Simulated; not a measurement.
Rock-salt TiN was calculated with LDA (PAW).

Run with plane-wave cutoff 520 eV, 22×22×22 k mesh, Fermi–Dirac smearing 0.05 eV, no spin polarisation, scalar-relativistic PAW data made under PBE.

Pressure at four volumes; x = ln(V/9.075 Å³). One pressure is withheld.

```json
[
 {"V (Å³/atom)": "8.531", "x": "-0.0618", "P (GPa)": "?"},
 {"V (Å³/atom)": "8.712", "x": "-0.0408", "P (GPa)": "14.21"},
 {"V (Å³/atom)": "9.075", "x": "0.0000", "P (GPa)": "-0.01"},
 {"V (Å³/atom)": "9.620", "x": "0.0583", "P (GPa)": "-16.47"}
]
```

**Question.** Pass a parabola P(x) through the three rows shown, estimate the bulk modulus and its pressure derivative near zero pressure, and predict the withheld pressure.

**Answer.** Slopes between the rows: (-0.01 − (14.21))/(0.0000 − (-0.0408)) = -348.53 and (-16.47 − (-0.01))/(0.0583 − (0.0000)) = -282.33 GPa. Their difference over the span 0.0991 is c = 66.20/0.0991 = 668.0 GPa, so P(x) = 14.21 + (-348.53)(x − (-0.0408)) + 668.0 (x − (-0.0408))(x − (0.0000)). At the middle row B = −dP/dx = −[-348.53 + 668.0 × 0.0408] = 321.3 GPa, and B′ = dB/dP = 2c/B = 4.2. At x = -0.0618 the parabola gives 22.40 GPa; the run gives 22.52 GPa. The Birch–Murnaghan fit to the energies at all volumes has B0 = 320 GPa and B′ = 4.2.

Measured, for comparison: bulk modulus 288 GPa (temperature not stated, not corrected to a static lattice; as tabulated in Krasnenko and Brik (2013), arXiv:1306.3139). Computed (rounded) less measured: bulk modulus +11 %.
